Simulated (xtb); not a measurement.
Input file for xtb: GFN2-xTB on HF, a point of a bond scan (R = 0.740 Å).

```
$ xtb mol.xyz --gfn 2 --sp --chrg 0 --uhf 0
2

F     -0.00000000    -0.00000000    -0.09245145
H      0.00000000     0.00000000     0.64716015
```

It printed:

```
[...]
           -------------------------------------------------
          |                Calculation Setup                |
           -------------------------------------------------



           -------------------------------------------------
          |                 G F N 2 - x T B                 |
           -------------------------------------------------

        Reference                      10.1021/acs.jctc.8b01176
      * Hamiltonian:
        H0-scaling (s, p, d)           1.850000    2.230000    2.230000
        zeta-weighting                 0.500000
      * Dispersion:
        s8                             2.700000
        a1                             0.520000
        a2                             5.000000
        s9                             5.000000
      * Repulsion:
        kExp                           1.500000    1.000000
        rExp                           1.000000
      * Coulomb:
        alpha                          2.000000
        third order                    shell-resolved
        anisotropic                    true
        a3                             3.000000
        a5                             4.000000
        cn-shift                       1.200000
        cn-exp                         4.000000
        max-rad                        5.000000


          ...................................................
          :                      SETUP                      :
          :.................................................:
          :  # basis functions                   5          :
          :  # atomic orbitals                   5          :
          :  # shells                            3          :
          :  # electrons                         8          :
          :  max. iterations                   250          :
          :  Hamiltonian                  GFN2-xTB          :
          :  restarted?                      false          :
          :  GBSA solvation                  false          :
          :  PC potential                    false          :
          :  electronic temp.          300.0000000     K    :
          :  accuracy                    1.0000000          :
          :  -> integral cutoff          0.2500000E+02      :
          :  -> integral neglect         0.1000000E-07      :
          :  -> SCF convergence          0.1000000E-05 Eh   :
          :  -> wf. convergence          0.1000000E-03 e    :
          :  Broyden damping             0.4000000          :
          :  net charge                          0          :
          :  unpaired electrons                  0          :
          ...................................................

 iter      E             dE          RMSdq      gap      omega  full diag
   1     -5.2763891 -0.527639E+01  0.473E+00   33.98       0.0  T
   2     -5.2776717 -0.128261E-02  0.281E+00   33.56       1.0  T
   3     -5.2779883 -0.316644E-03  0.338E-01   33.23       1.0  T
   4     -5.2779983 -0.993912E-05  0.557E-02   33.28       1.3  T
   5     -5.2779989 -0.562477E-06  0.749E-03   33.30       9.4  T
   6     -5.2779989 -0.503297E-08  0.212E-03   33.30      33.4  T
   7     -5.2779989 -0.726571E-09  0.119E-05   33.30    5960.4  T
   8     -5.2779989 -0.319744E-13  0.132E-06   33.30   53394.3  T

   *** convergence criteria satisfied after 8 iterations ***

         #    Occupation            Energy/Eh            Energy/eV
      -------------------------------------------------------------
         1        2.0000           -0.8164598             -22.2170
         2        2.0000           -0.5645554             -15.3623
         3        2.0000           -0.5117167             -13.9245
         4        2.0000           -0.5117167             -13.9245 (HOMO)
         5                          0.7118585              19.3707 (LUMO)
      -------------------------------------------------------------
                  HL-Gap            1.2235752 Eh           33.2952 eV
             Fermi-level            0.1000709 Eh            2.7231 eV

 SCC (total)                   0 d,  0 h,  0 min,  0.002 sec
 SCC setup                      ...        0 min,  0.000 sec (  6.769%)
 Dispersion                     ...        0 min,  0.000 sec (  2.319%)
 classical contributions        ...        0 min,  0.000 sec (  1.387%)
 integral evaluation            ...        0 min,  0.000 sec (  6.437%)
 iterations                     ...        0 min,  0.002 sec ( 65.232%)
 molecular gradient             ...        0 min,  0.000 sec (  8.380%)
 printout                       ...        0 min,  0.000 sec (  8.643%)

         :::::::::::::::::::::::::::::::::::::::::::::::::::::
         ::                     SUMMARY                     ::
         :::::::::::::::::::::::::::::::::::::::::::::::::::::
         :: total energy              -5.156907952515 Eh    ::
         :: gradient norm              0.696695758975 Eh/a0 ::
         :: HOMO-LUMO gap             33.295175571707 eV    ::
         ::.................................................::
         :: SCC energy                -5.277998856446 Eh    ::
         :: -> isotropic ES            0.013127856997 Eh    ::
         :: -> anisotropic ES          0.002504641896 Eh    ::
         :: -> anisotropic XC         -0.003589823178 Eh    ::
         :: -> dispersion             -0.000038551114 Eh    ::
         :: repulsion energy           0.121090903931 Eh    ::
         :: add. restraining           0.000000000000 Eh    ::
         :: total charge               0.000000000000 e     ::
         :::::::::::::::::::::::::::::::::::::::::::::::::::::

           -------------------------------------------------
          |                Property Printout                |
           -------------------------------------------------

    * Orbital Energies and Occupations

         #    Occupation            Energy/Eh            Energy/eV
      -------------------------------------------------------------
         1        2.0000           -0.8164598             -22.2170
         2        2.0000           -0.5645554             -15.3623
         3        2.0000           -0.5117167             -13.9245
         4        2.0000           -0.5117167             -13.9245 (HOMO)
         5                          0.7118585              19.3707 (LUMO)
      -------------------------------------------------------------
                  HL-Gap            1.2235752 Eh           33.2952 eV
             Fermi-level            0.1000709 Eh            2.7231 eV

     #   Z          covCN         q      C6AA      α(0)
     1   9 F        0.742    -0.403    13.560     4.349
     2   1 H        0.742     0.403     0.491     1.107

 Mol. C6AA /au·bohr⁶  :         18.973817
 Mol. C8AA /au·bohr⁸  :        308.764717
 Mol. α(0) /au        :          5.455687


Wiberg/Mayer (AO) data.
largest (>0.10) Wiberg bond orders for each atom

 ---------------------------------------------------------------------------
     #   Z sym  total        # sym  WBO       # sym  WBO       # sym  WBO
 ---------------------------------------------------------------------------
     1   9 F    0.838 --     2 H    0.838
     2   1 H    0.838 --     1 F    0.838
 ---------------------------------------------------------------------------

Topologies differ in total number of bonds
Writing topology from bond orders to xtbtopo.mol

molecular dipole:
                 x           y           z       tot (Debye)
 q only:        0.000       0.000       0.563
   full:       -0.000      -0.000       0.880       2.237
molecular quadrupole (traceless):
                xx          xy          yy          xz          yz          zz
 q only:       -0.295       0.000      -0.295       0.000       0.000       0.590
  q+dip:       -0.373       0.000      -0.373       0.000       0.000       0.747
Note: The following floating-point exceptions are signalling: IEEE_UNDERFLOW_FLAG IEEE_DENORMAL
normal termination of xtb
   full:       -0.407       0.000      -0.407       0.000       0.000       0.814


           -------------------------------------------------
          | TOTAL ENERGY               -5.156907952515 Eh   |
          | GRADIENT NORM               0.696695758975 Eh/α |
          | HOMO-LUMO GAP              33.295175571707 eV   |
           -------------------------------------------------

------------------------------------------------------------------------
------------------------------------------------------------------------
 total:
 SCF:
```

The run finished.

Cost: around 0.07 core-seconds (rough).
